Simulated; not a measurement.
With r²SCAN (plane waves, PAW), In in the body-centred tetragonal structure (I4/mmm) relaxes to a = 3.404 Å, c = 4.535 Å. In has 12 nearest neighbours from 3.31 Å (cuboctahedral).

Electronic character: metallic (no gap).

Measured, for comparison: V (Å³/atom) 25.70 [static lattice; 0 K; as given in K. Lejaeghere, V. Van Speybroeck, G. Van Oost et al., Critical reviews in solid state and materials sciences (2013), arXiv:1204.2733] against 26.28. The calculation is for a static lattice.

Its axis ratio c/a = 1.33 departs by over 6 % from that of the usual cell of this phase: another minimum, or an error of the functional. The cell was relaxed with r²SCAN under the symmetry of its start; whether a distortion lowers the energy is not shown. Axis ratios of metals converge slowly with the k-mesh, so a and c are less sure than the volume. Spin–orbit coupling is left out wherever it is not named.

Potentials: the later of the program's two PAW sets.
